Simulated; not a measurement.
# MgHO (doublet): from Hartree-Fock to the top rungs at scale of all distances = 1.784, 6-31G

How much of the correlation energy of MgHO (doublet) does each wave-function method recover here?

The runs use an electronic-structure code, Gaussian basis; 6-31G, core rule «outside noble gas», up to 6 orbitals frozen.

The runs, in order: UHF; CCSD(T) on ROHF; CCSD(T) on UHF; BCCD(T) on ROHF; CISD; CCSDT(Q) on ROHF; CCSDT(Q) on UHF; CISDTQ; CCSDTQ on ROHF; CASSCF and MRCISD+Q, 3 electrons in 3 orbitals; CASSCF and NEVPT2, 3 electrons in 3 orbitals; CASSCF and MRCISD+Q, 9 electrons in 9 orbitals; CASSCF and NEVPT2, 9 electrons in 9 orbitals; Full CI.

28 further runs of the same task are left out: 8 for a known fault of the program, 20 that didn't finish.

**1. The system**

The geometry derives from a PBE0/def2-TZVP stationary point (not a proven minimum). All distances are scaled together.

3 atoms, charge 0, spin multiplicity 2.

Atoms are counted from 1 here; the program's logs count them from 0.

No contacts short enough for the rule that draws bonds.

In the tables R marks a restricted open-shell determinant and U an unrestricted one; 'pair' is the active space of 3 electrons in 3 orbitals; 'valence' is the active space of 9 electrons in 9 orbitals; energies count from the table's Hartree-Fock row.

**2. UHF**

File in.yaml:

```yaml
crystal:
  periodic: [false, false, false]
  atoms:
    - {symbol: O, position_ang: [0.000000, 0.000000, 0.487924]}
    - {symbol: Mg, position_ang: [0.000000, 0.000000, -2.666723]}
    - {symbol: H, position_ang: [0.000000, 0.000000, 2.178799]}
basis:
  gaussian: {orbitals: 6-31G}
magnetization: {spin_polarized: true, initial_magnetization: 1}
hamiltonian: {xc: hf}
output: {orbitals: {seedname: orbitals}}
```

On the command line:

```bash
$ dft run in.yaml --threads 1 --pin off --events-out ev --progress --plain --max-ram 2393MiB
```

The log of the run:

```text
Functional definition: HF
  name "HF"
  cite "Fock, Z. Phys. 61, 126 (1930) doi:10.1007/BF01340294"
  parent pbe
  exchange = exact_x
  correlation = 0
239 factors; integrals over basis functions are off by at most 3.2e-4 eV
mean field evaluation 1: about -7467.7742 eV, gradient 3.8e1 eV
mean field evaluation 2: about -7467.7755 eV, gradient 3.8e1 eV
mean field evaluation 4: about -7473.1577 eV, gradient 2.1e1 eV
mean field evaluation 8: about -7476.2067 eV, gradient 1.3e0 eV
mean field evaluation 16: about -7476.9985 eV, gradient 7.9e-4 eV
mean field evaluation 32: about -7479.7778 eV, gradient 1.1e-2 eV
mean field evaluation 64: about -7474.8017 eV, gradient 7.1e0 eV
mean field evaluation 96: about -7475.9485 eV, gradient 4.3e0 eV
mean field evaluation 128: about -7471.0369 eV, gradient 9.5e0 eV
mean field evaluation 160: about -7478.2909 eV, gradient 3.0e0 eV
mean field evaluation 192: about -7476.6825 eV, gradient 2.8e0 eV
mean field evaluation 224: about -7476.1478 eV, gradient 2.4e-3 eV
mean field evaluation 256: about -7477.0936 eV, gradient 6.4e-2 eV
mean field -7479.77779510 eV, -274.8767639945 hartree, gradient 2.1e-5 eV, S^2 1.564651; 10 other end points of the search recorded, 0 dependent functions left out
reference -7479.77779510 eV, -274.8767639945 hartree; 11, 10 occupied and 13, 14 virtual orbitals, 239 factors
Total energy: -7479.77779510 eV, -274.8767639945 hartree
```

Wall time 0.51 s (1 thread of Arm Neoverse V1, shared host).

From the report: ⟨S²⟩ of the determinant 1.565 (pure doublet: 0.75). The determinant is far from a pure spin state, so its energy mixes those of several spin states (harmless only where they are near-degenerate, as at dissociation).

**3. CCSD(T) on ROHF**

Edit in.yaml of step 2 so:

```diff
@@ -8,4 +8,3 @@
   gaussian: {orbitals: 6-31G}
-magnetization: {spin_polarized: true, initial_magnetization: 1}
-hamiltonian: {xc: hf}
-output: {orbitals: {seedname: orbitals}}
+magnetization: {spin_polarized: false, initial_magnetization: 1}
+correlation: {method: ccsd_t, electrons: outside_noble_gas}
```

Launched as before.

The log of the run (excerpt; [...] marks lines left out):

```text
Functional definition: HF
  name "HF"
  cite "Fock, Z. Phys. 61, 126 (1930) doi:10.1007/BF01340294"
  parent pbe
[...]
239 factors; integrals over basis functions are off by at most 3.2e-4 eV
[...]
mean field -7478.13083487 eV, -274.8162393225 hartree, gradient 2.0e-6 eV, S^2 0.750000; 11 other end points of the search recorded, 0 dependent functions left out
[...]
determinant -7478.13083487 eV, -274.8162393225 hartree, with singles and doubles -7483.02981761 eV, -274.9962736175 hartree
determinant -7476.62907698 eV, -274.7610507377 hartree, with singles and doubles -7480.46241897 eV, -274.9019234577 hartree
determinant -7476.13666011 eV, -274.7429547517 hartree, with singles and doubles -7480.88424021 eV, -274.9174251021 hartree
determinant -7475.40398264 eV, -274.7160293511 hartree, with singles and doubles -7478.70646959 eV, -274.8373935083 hartree
determinant -7472.24822921 eV, -274.6000575517 hartree, with singles and doubles -7477.12881254 eV, -274.7794156810 hartree
determinant -7477.89737934 eV, -274.8076599897 hartree, with singles and doubles -7483.03132301 eV, -274.9963289399 hartree
determinant -7477.89737934 eV, -274.8076599897 hartree, with singles and doubles -7483.05691545 eV, -274.9972694446 hartree
determinant -7478.13083487 eV, -274.8162393225 hartree, with singles and doubles -7483.05806286 eV, -274.9973116112 hartree
unrestricted determinant -7479.77779510 eV, -274.8767639945 hartree, S^2 1.5647
6 core orbitals not correlated: weight in the atoms' cores, before any rotation towards them, 1.000 or more for the frozen orbitals, at most 0.000 for the correlated occupied ones
reference -7478.13083487 eV, -274.8162393225 hartree; 5, 4 occupied and 13, 14 virtual orbitals, 239 factors
second order -3.79572536 eV of doubles, -0.01879677 eV of singles
cycle   1  -4.92722802 eV  change   -3.0e-8 eV  update   5.0e-6
perturbative correction -0.10127820 eV, -0.0037219050 hartree
Total energy: -7483.15934109 eV, -275.0010335174 hartree
```

It took 1.7 s on 1 thread of Arm Neoverse V1, shared host.

From the report: correlation -5.0285 eV; T1 0.041; largest double amplitude 0.25.

**4. CCSD(T) on UHF**

Edit in.yaml of step 3 so:

```diff
@@ -8,3 +8,3 @@
   gaussian: {orbitals: 6-31G}
-magnetization: {spin_polarized: false, initial_magnetization: 1}
+magnetization: {spin_polarized: true, initial_magnetization: 1}
 correlation: {method: ccsd_t, electrons: outside_noble_gas}
```

The command is unchanged.

The log of the run (excerpt; [...] marks lines left out):

```text
Functional definition: HF
  name "HF"
  cite "Fock, Z. Phys. 61, 126 (1930) doi:10.1007/BF01340294"
  parent pbe
[...]
239 factors; integrals over basis functions are off by at most 3.2e-4 eV
[...]
mean field -7479.77779510 eV, -274.8767639945 hartree, gradient 2.9e-6 eV, S^2 1.564651; 43 other end points of the search recorded, 0 dependent functions left out
determinant -7479.77779510 eV, -274.8767639945 hartree, with singles and doubles -7482.88315041 eV, -274.9908836972 hartree
determinant -7478.84995295 eV, -274.8426664242 hartree, with singles and doubles -7482.76072395 eV, -274.9863846078 hartree
determinant -7478.68905744 eV, -274.8367536234 hartree, with singles and doubles -7481.23463490 eV, -274.9303018698 hartree
determinant -7477.63682120 eV, -274.7980846550 hartree, with singles and doubles -7480.70754945 eV, -274.9109318366 hartree
[...]
determinant -7479.77779510 eV, -274.8767639945 hartree, with singles and doubles -7483.06555989 eV, -274.9975871219 hartree
determinant -7478.84995295 eV, -274.8426664242 hartree, with singles and doubles -7483.00010502 eV, -274.9951817000 hartree
determinant -7478.12860065 eV, -274.8161572164 hartree, with singles and doubles -7483.02541459 eV, -274.9961118093 hartree
6 core orbitals not correlated: weight in the atoms' cores, before any rotation towards them, 1.000 or more for the frozen orbitals, at most 0.000 for the correlated occupied ones
reference -7479.77779510 eV, -274.8767639945 hartree; 5, 4 occupied and 13, 14 virtual orbitals, 239 factors
second order -2.11553519 eV of doubles, -0.00000000 eV of singles
cycle   1  -3.28776354 eV  change    1.2e-6 eV  update   3.7e-6
[...]
cycle   6  -3.28773785 eV  change    2.3e-6 eV  update   6.0e-7
perturbative correction -0.07593829 eV, -0.0027906807 hartree
Total energy: -7483.14147124 eV, -275.0003768128 hartree
```

It took 3.6 s on 1 thread of Arm Neoverse V1, shared host.

From the report: ⟨S²⟩ of the determinant 1.565 (pure doublet: 0.75); correlation -3.3637 eV; T1 0.083; largest double amplitude 0.26. The determinant is far from a pure spin state, so its energy mixes those of several spin states (harmless only where they are near-degenerate, as at dissociation).

**5. BCCD(T) on ROHF**

Edit in.yaml of step 4 so:

```diff
@@ -8,3 +8,3 @@
   gaussian: {orbitals: 6-31G}
-magnetization: {spin_polarized: true, initial_magnetization: 1}
-correlation: {method: ccsd_t, electrons: outside_noble_gas}
+magnetization: {spin_polarized: false, initial_magnetization: 1}
+correlation: {method: bccd_t, electrons: outside_noble_gas}
```

Same command.

The log of the run (excerpt; [...] marks lines left out):

```text
Functional definition: HF
  name "HF"
  cite "Fock, Z. Phys. 61, 126 (1930) doi:10.1007/BF01340294"
  parent pbe
[...]
239 factors; integrals over basis functions are off by at most 3.2e-4 eV
[...]
mean field -7478.13083487 eV, -274.8162393225 hartree, gradient 2.0e-6 eV, S^2 0.750000; 11 other end points of the search recorded, 0 dependent functions left out
[...]
determinant -7478.13083487 eV, -274.8162393225 hartree, with singles and doubles -7483.02981761 eV, -274.9962736175 hartree
determinant -7476.62907698 eV, -274.7610507377 hartree, with singles and doubles -7480.46241897 eV, -274.9019234577 hartree
determinant -7476.13666011 eV, -274.7429547517 hartree, with singles and doubles -7480.88424021 eV, -274.9174251021 hartree
determinant -7475.40398264 eV, -274.7160293511 hartree, with singles and doubles -7478.70646959 eV, -274.8373935083 hartree
[...]
determinant -7477.89737934 eV, -274.8076599897 hartree, with singles and doubles -7483.03132301 eV, -274.9963289399 hartree
determinant -7477.89737934 eV, -274.8076599897 hartree, with singles and doubles -7483.05691545 eV, -274.9972694446 hartree
determinant -7478.13083487 eV, -274.8162393225 hartree, with singles and doubles -7483.05806286 eV, -274.9973116112 hartree
unrestricted determinant -7479.77779510 eV, -274.8767639945 hartree, S^2 1.5647
6 core orbitals not correlated: weight in the atoms' cores, before any rotation towards them, 1.000 or more for the frozen orbitals, at most 0.000 for the correlated occupied ones
reference -7478.13083487 eV, -274.8162393225 hartree; 5, 4 occupied and 13, 14 virtual orbitals, 239 factors
second order -3.79572536 eV of doubles, -0.01879677 eV of singles
cycle   1  -4.93923909 eV  change   -1.2e-2 eV  update   2.2e-2
[...]
cycle  17  -4.92801159 eV  change    2.3e-7 eV  update   8.6e-6
perturbative correction -0.09614738 eV, -0.0035333511 hartree
Total energy: -7483.15499384 eV, -275.0008737591 hartree
```

It took 2.1 s on 1 thread of Arm Neoverse V1, shared host.

From the report: correlation -5.0242 eV; largest double amplitude 0.22.

**6. CISD**

Edit in.yaml of step 5 so:

```diff
@@ -9,2 +9,2 @@
 magnetization: {spin_polarized: false, initial_magnetization: 1}
-correlation: {method: bccd_t, electrons: outside_noble_gas}
+correlation: {active_space: {ras: {orbitals: [4, 1, 13], electrons: 9, max_holes: 2, max_particles: 2}, fixed_orbitals: true}}
```

Launched as before.

The log of the run:

```text
Functional definition: HF
  name "HF"
  cite "Fock, Z. Phys. 61, 126 (1930) doi:10.1007/BF01340294"
  parent pbe
  exchange = exact_x
  correlation = 0
239 factors; integrals over basis functions are off by at most 3.2e-4 eV
mean field evaluation 1: about -7467.5823 eV, gradient 5.4e1 eV
mean field evaluation 2: about -7467.5827 eV, gradient 5.4e1 eV
mean field evaluation 4: about -7472.7699 eV, gradient 3.3e1 eV
mean field evaluation 8: about -7476.1321 eV, gradient 4.4e-1 eV
mean field evaluation 16: about -7476.1367 eV, gradient 1.0e-6 eV
mean field evaluation 32: about -7478.1308 eV, gradient 8.5e-4 eV
mean field evaluation 64: about -7472.2482 eV, gradient 1.1e-6 eV
mean field evaluation 96: about -7473.1673 eV, gradient 3.5e0 eV
mean field evaluation 128: about -7460.4455 eV, gradient 4.2e1 eV
mean field -7478.13083487 eV, -274.8162393225 hartree, gradient 2.0e-6 eV, S^2 0.750000; 10 other end points of the search recorded, 0 dependent functions left out
reference -7478.13083487 eV, -274.8162393225 hartree; 11, 10 occupied and 13, 14 virtual orbitals, 239 factors
state -7482.56827555 eV, -274.9793122595 hartree
Total energy: -7482.56827555 eV, -274.9793122595 hartree
```

Wall time 1 s (1 thread of Arm Neoverse V1, shared host).

From the report: 2,264 determinants.

**7. CCSDT(Q) on ROHF**

Edit in.yaml of step 6 so:

```diff
@@ -9,2 +9,2 @@
 magnetization: {spin_polarized: false, initial_magnetization: 1}
-correlation: {active_space: {ras: {orbitals: [4, 1, 13], electrons: 9, max_holes: 2, max_particles: 2}, fixed_orbitals: true}}
+correlation: {method: ccsdt_q, electrons: outside_noble_gas}
```

Same command.

The log of the run (excerpt; [...] marks lines left out):

```text
Functional definition: HF
  name "HF"
  cite "Fock, Z. Phys. 61, 126 (1930) doi:10.1007/BF01340294"
  parent pbe
[...]
427 factors; integrals over basis functions are off by at most 1.0e-7 eV
[...]
mean field -7478.13091927 eV, -274.8162424241 hartree, gradient 2.0e-6 eV, S^2 0.750000; 11 other end points of the search recorded, 0 dependent functions left out
[...]
determinant -7478.13091927 eV, -274.8162424241 hartree, with singles and doubles -7483.02995601 eV, -274.9962787034 hartree
determinant -7476.62921814 eV, -274.7610559252 hartree, with singles and doubles -7480.46257851 eV, -274.9019293207 hartree
determinant -7476.13674083 eV, -274.7429577181 hartree, with singles and doubles -7480.88438308 eV, -274.9174303527 hartree
determinant -7475.40413651 eV, -274.7160350059 hartree, with singles and doubles -7478.70665820 eV, -274.8374004395 hartree
[...]
determinant -7477.89745671 eV, -274.8076628331 hartree, with singles and doubles -7483.03145773 eV, -274.9963338908 hartree
determinant -7477.89745671 eV, -274.8076628331 hartree, with singles and doubles -7483.05705170 eV, -274.9972744517 hartree
determinant -7478.13091927 eV, -274.8162424241 hartree, with singles and doubles -7483.05819915 eV, -274.9973166196 hartree
unrestricted determinant -7479.77789915 eV, -274.8767678184 hartree, S^2 1.5647
6 core orbitals not correlated: weight in the atoms' cores, before any rotation towards them, 1.000 or more for the frozen orbitals, at most 0.000 for the correlated occupied ones
reference -7478.13091927 eV, -274.8162424241 hartree; 5, 4 occupied and 13, 14 virtual orbitals, 427 factors
second order -3.79580732 eV of doubles, -0.01879641 eV of singles
cycle   1  -4.25774963 eV  change   -4.4e-1 eV  update   1.1e-1
[...]
cycle  32  -5.03993164 eV  change   -4.3e-7 eV  update   7.1e-7
perturbative correction -0.01850591 eV, -0.0006800795 hartree
Total energy: -7483.18935682 eV, -275.0021365751 hartree
```

Wall time 6 s (1 thread of Arm Neoverse V1, shared host).

From the report: correlation -5.0584 eV; T1 0.038; largest double amplitude 0.26.

**8. CCSDT(Q) on UHF**

Edit in.yaml of step 7 so:

```diff
@@ -8,3 +8,3 @@
   gaussian: {orbitals: 6-31G}
-magnetization: {spin_polarized: false, initial_magnetization: 1}
+magnetization: {spin_polarized: true, initial_magnetization: 1}
 correlation: {method: ccsdt_q, electrons: outside_noble_gas}
```

Launched as before.

The log of the run (excerpt; [...] marks lines left out):

```text
Functional definition: HF
  name "HF"
  cite "Fock, Z. Phys. 61, 126 (1930) doi:10.1007/BF01340294"
  parent pbe
[...]
427 factors; integrals over basis functions are off by at most 1.0e-7 eV
[...]
mean field -7479.77789915 eV, -274.8767678184 hartree, gradient 2.8e-6 eV, S^2 1.564650; 41 other end points of the search recorded, 0 dependent functions left out
determinant -7479.77789915 eV, -274.8767678184 hartree, with singles and doubles -7482.88325719 eV, -274.9908876212 hartree
determinant -7478.85009341 eV, -274.8426715863 hartree, with singles and doubles -7482.76082518 eV, -274.9863883278 hartree
determinant -7478.68917697 eV, -274.8367580161 hartree, with singles and doubles -7481.23480461 eV, -274.9303081062 hartree
determinant -7477.63697165 eV, -274.7980901838 hartree, with singles and doubles -7480.70775090 eV, -274.9109392396 hartree
[...]
determinant -7479.77789915 eV, -274.8767678184 hartree, with singles and doubles -7483.06569353 eV, -274.9975920330 hartree
determinant -7478.85009341 eV, -274.8426715863 hartree, with singles and doubles -7483.00025095 eV, -274.9951870628 hartree
determinant -7478.12869288 eV, -274.8161606057 hartree, with singles and doubles -7483.02554952 eV, -274.9961167679 hartree
6 core orbitals not correlated: weight in the atoms' cores, before any rotation towards them, 1.000 or more for the frozen orbitals, at most 0.000 for the correlated occupied ones
reference -7479.77789915 eV, -274.8767678184 hartree; 5, 4 occupied and 13, 14 virtual orbitals, 427 factors
second order -2.11558696 eV of doubles, -0.00000000 eV of singles
cycle   1  -2.50027869 eV  change   -3.8e-1 eV  update   9.0e-2
[...]
cycle  35  -3.39551503 eV  change   -1.4e-7 eV  update   3.1e-7
perturbative correction -0.01334264 eV, -0.0004903330 hartree
Total energy: -7483.18675682 eV, -275.0020410270 hartree
```

Run time: 8 s. Hardware: 1 thread of Arm Neoverse V1, shared host.

From the report: ⟨S²⟩ of the determinant 1.565 (pure doublet: 0.75); correlation -3.4089 eV; T1 0.092; largest double amplitude 0.29. The determinant is far from a pure spin state, so its energy mixes those of several spin states (harmless only where they are near-degenerate, as at dissociation).

**9. CISDTQ**

Edit in.yaml of step 8 so:

```diff
@@ -8,3 +8,3 @@
   gaussian: {orbitals: 6-31G}
-magnetization: {spin_polarized: true, initial_magnetization: 1}
-correlation: {method: ccsdt_q, electrons: outside_noble_gas}
+magnetization: {spin_polarized: false, initial_magnetization: 1}
+correlation: {active_space: {ras: {orbitals: [4, 1, 13], electrons: 9, max_holes: 4, max_particles: 4}, fixed_orbitals: true}}
```

The command is unchanged.

The log of the run:

```text
Functional definition: HF
  name "HF"
  cite "Fock, Z. Phys. 61, 126 (1930) doi:10.1007/BF01340294"
  parent pbe
  exchange = exact_x
  correlation = 0
239 factors; integrals over basis functions are off by at most 3.2e-4 eV
mean field evaluation 1: about -7467.5823 eV, gradient 5.4e1 eV
mean field evaluation 2: about -7467.5827 eV, gradient 5.4e1 eV
mean field evaluation 4: about -7472.7699 eV, gradient 3.3e1 eV
mean field evaluation 8: about -7476.1321 eV, gradient 4.4e-1 eV
mean field evaluation 16: about -7476.1367 eV, gradient 1.0e-6 eV
mean field evaluation 32: about -7478.1308 eV, gradient 8.5e-4 eV
mean field evaluation 64: about -7472.2482 eV, gradient 1.1e-6 eV
mean field evaluation 96: about -7473.1673 eV, gradient 3.5e0 eV
mean field evaluation 128: about -7460.4455 eV, gradient 4.2e1 eV
mean field -7478.13083487 eV, -274.8162393225 hartree, gradient 2.0e-6 eV, S^2 0.750000; 10 other end points of the search recorded, 0 dependent functions left out
reference -7478.13083487 eV, -274.8162393225 hartree; 11, 10 occupied and 13, 14 virtual orbitals, 239 factors
state -7483.15710513 eV, -275.0009513474 hartree
Total energy: -7483.15710513 eV, -275.0009513474 hartree
```

Run time: 15 s. Hardware: 1 thread of Arm Neoverse V1, shared host.

From the report: 257,642 determinants.

**10. CCSDTQ on ROHF**

Edit in.yaml of step 9 so:

```diff
@@ -9,2 +9,2 @@
 magnetization: {spin_polarized: false, initial_magnetization: 1}
-correlation: {active_space: {ras: {orbitals: [4, 1, 13], electrons: 9, max_holes: 4, max_particles: 4}, fixed_orbitals: true}}
+correlation: {method: ccsdtq, electrons: outside_noble_gas}
```

Same command.

The log of the run (excerpt; [...] marks lines left out):

```text
Functional definition: HF
  name "HF"
  cite "Fock, Z. Phys. 61, 126 (1930) doi:10.1007/BF01340294"
  parent pbe
[...]
427 factors; integrals over basis functions are off by at most 1.0e-7 eV
[...]
mean field -7478.13091927 eV, -274.8162424241 hartree, gradient 2.0e-6 eV, S^2 0.750000; 11 other end points of the search recorded, 0 dependent functions left out
[...]
determinant -7478.13091927 eV, -274.8162424241 hartree, with singles and doubles -7483.02995601 eV, -274.9962787034 hartree
determinant -7476.62921814 eV, -274.7610559252 hartree, with singles and doubles -7480.46257851 eV, -274.9019293207 hartree
determinant -7476.13674083 eV, -274.7429577181 hartree, with singles and doubles -7480.88438308 eV, -274.9174303527 hartree
determinant -7475.40413651 eV, -274.7160350059 hartree, with singles and doubles -7478.70665820 eV, -274.8374004395 hartree
determinant -7472.24837209 eV, -274.6000628026 hartree, with singles and doubles -7477.12901772 eV, -274.7794232210 hartree
determinant -7477.89745671 eV, -274.8076628331 hartree, with singles and doubles -7483.03145773 eV, -274.9963338908 hartree
determinant -7477.89745671 eV, -274.8076628331 hartree, with singles and doubles -7483.05705170 eV, -274.9972744517 hartree
determinant -7478.13091927 eV, -274.8162424241 hartree, with singles and doubles -7483.05819915 eV, -274.9973166196 hartree
unrestricted determinant -7479.77789915 eV, -274.8767678184 hartree, S^2 1.5647
6 core orbitals not correlated: weight in the atoms' cores, before any rotation towards them, 1.000 or more for the frozen orbitals, at most 0.000 for the correlated occupied ones
reference -7478.13091927 eV, -274.8162424241 hartree; 5, 4 occupied and 13, 14 virtual orbitals, 427 factors
second order -3.79580732 eV of doubles, -0.01879641 eV of singles
cycle   1  -4.25774963 eV  change   -4.4e-1 eV  update   1.1e-1
[...]
cycle  36  -5.05719977 eV  change   -2.5e-7 eV  update   5.4e-7
Total energy: -7483.18811904 eV, -275.0020910876 hartree
```

It took 60 s on 1 thread of Arm Neoverse V1, shared host; peak memory 0.31 GiB.

From the report: correlation -5.0572 eV; T1 0.038; largest double amplitude 0.26.

[end of part 1 of 2]
